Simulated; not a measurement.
## Data sheet: SnO2 (DFT)

SnO$_{2}$:
```xyz
6
Lattice="4.7685 0.0000 0.0000 0.0000 4.7685 0.0000 0.0000 0.0000 3.2114" Properties=species:S:1:pos:R:3 pbc="T T T"
Sn     0.0000     0.0000     0.0000
Sn     2.3843     2.3843     1.6057
O      3.8449     3.8449     1.6057
O      0.9236     0.9236     1.6057
O      1.4606     3.3079     0.0000
O      3.3079     1.4606     0.0000
```

Space group P4_2/mnm (No. 136), rutile; conventional cell a = b = 4.7685 Å, c = 3.2114 Å, α = β = γ = 90.00°.

Method: DFT-PBEsol with PAW potentials. The cell and atoms are relaxed at this level. Other levels are named where they apply.

**Cell and energy**

```json
{
 "volume_per_atom": "12.17 Å³",
 "density": "6.85 g/cm³",
 "Formation energy from the elements (no fitted shifts)": "-1684 meV/atom"
}
```

**Electronic structure**

```json
{
 "band_gap": "0.92 eV (direct)",
 "valence_band_maximum": "at Γ",
 "conduction_band_minimum": "at Γ",
 "electron_effective_mass": "0.17, 0.19, 0.19 mₑ (principal values)",
 "Electron effective mass with spin–orbit coupling": "0.17, 0.19, 0.19 mₑ (principal values)",
 "hole_effective_mass": "1.3, 1.3, 1.7 mₑ (principal values)",
 "Hole effective mass with spin–orbit coupling": "1.3, 1.3, 1.7 mₑ (principal values)",
 "HSE06 gap on the PBEsol cell": "2.76 eV",
 "Gap with spin–orbit coupling": "0.93 eV"
}
```

**Mechanics**

```json
{
  "Bulk modulus (Birch–Murnaghan fit)": "184 GPa",
  "Pressure derivative B′": "5.4",
  "Elastic constants (relaxed ions, GPa)": "C11 = 229, C12 = 161, C13 = 143, C33 = 404, C44 = 89.4, C66 = 191",
  "mechanical_stability": "stable (all eigenvalues of C positive)",
  "hill_bulk_and_shear_moduli": "191 and 88.2 GPa",
  "Young's modulus": "229 GPa",
  "Poisson's ratio": "0.30",
  "debye_temperature_from_the_elastic_constants": "519 K"
}
```

**Dielectric response**

```json
{
 "Electronic dielectric constant ε∞ (DFPT)": "4.60 (xx = yy), 4.91 (zz)",
 "Born charges (a third of the trace)": "Sn +4.27, O -2.14 e"
}
```

Measured values beside these (the calculation is for a static lattice, so differences also hold thermal and zero-point effects unless the basis says static lattice):

| quantity | measured | PBEsol | basis and source |
|---|---|---|---|
| a (Å) | 4.737 | 4.769 | room temperature; as given in Zenji Hiroi, Progress in Solid State Chemistry (2015), arXiv:1503.02262 |
| c (Å) | 3.186 | 3.211 | room temperature; as given in Zenji Hiroi, Progress in Solid State Chemistry (2015), arXiv:1503.02262 |
| ε∞ | 4.06 | 4.70 | temperature not stated; as given in Jiangang He, Cesare Franchini, Journal of Physics Condensed Matter (2017), arXiv:1706.08159 |
| K_Hill (GPa) | 212 | 191 | temperature not stated; as given in Cormac Toher, Corey Oses, Jose J. Plata et al., Physical Review Materials (2017), arXiv:1611.05714 |
| C11 (GPa) | 262 | 229 | temperature not stated; as given in arXiv:1811.08464 |
| C12 (GPa) | 177 | 161 | temperature not stated; as given in arXiv:1811.08464 |
| C13 (GPa) | 156 | 143 | temperature not stated; as given in arXiv:1811.08464 |
| C33 (GPa) | 450 | 404 | temperature not stated; as given in arXiv:1811.08464 |
| C44 (GPa) | 103 | 89.4 | temperature not stated; as given in arXiv:1811.08464 |

The cell was relaxed with PBEsol under the symmetry of its start. The references are the lowest solids computed at this level, not always the standard phases (solids in place of the gases). Scalar-relativistic: spin–orbit coupling is off unless named, which matters more the heavier the elements.

Potentials: the earlier of the program's two PAW sets. The files were generated under PBE; for other functionals the program regenerates the frozen cores, and for LDA and PBEsol the local potential too.
